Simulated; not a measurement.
Rock-salt EuTe was calculated with BLYP (plane waves, PAW).

Run with plane-wave cutoff 520 eV, 14×14×14 k mesh, Fermi–Dirac smearing 0.05 eV, spin-polarised with parallel moments, scalar-relativistic PAW data made under PBE.

Equation-of-state points:

```json
[
 {"V (Å³/atom)": "35.454", "E − E_lowest (meV/atom)": "13.58", "P (GPa)": "2.033"},
 {"V (Å³/atom)": "36.209", "E − E_lowest (meV/atom)": "5.81", "P (GPa)": "1.282"},
 {"V (Å³/atom)": "36.963", "E − E_lowest (meV/atom)": "1.39", "P (GPa)": "0.606"},
 {"V (Å³/atom)": "37.717", "E − E_lowest (meV/atom)": "0.00", "P (GPa)": "-0.002"},
 {"V (Å³/atom)": "38.472", "E − E_lowest (meV/atom)": "1.32", "P (GPa)": "-0.550"},
 {"V (Å³/atom)": "39.226", "E − E_lowest (meV/atom)": "5.09", "P (GPa)": "-1.043"},
 {"V (Å³/atom)": "39.980", "E − E_lowest (meV/atom)": "11.07", "P (GPa)": "-1.488"}
]
```

Q: Estimate the bulk modulus from the pressures at 36.963 and 38.472 Å³/atom, and compare it with a fit to all energies.

A: B = −V dP/dV. Between V = 36.963 and 38.472 Å³/atom, dP/dV = (-0.550 − (0.606))/(38.472 − 36.963) = -0.766 GPa per Å³/atom; at the midpoint 37.718 Å³/atom this gives B ≈ 28.9 GPa. The third-order Birch–Murnaghan fit gives V0 = 37.714 Å³/atom, B0 = 28.9 GPa, B′ = 4.2, which lies within 1 % of that estimate.

Measured, for comparison: equilibrium volume per atom 35.90 Å³/atom (temperature not stated, not corrected to a static lattice; as tabulated in Söllinger et al. (2010), arXiv:0907.3836). Computed (rounded) less measured: equilibrium volume per atom +5.0 %.

Note: the magnetic order was assumed, not searched for or taken from measurement; the 4f shell is treated without U or exact exchange, so its levels and filling can be wrong.

Spin–orbit coupling is not included; it can open a gap where bands touch, and shift volumes and moduli.

It cost very roughly 8 core-minutes of CPU time.
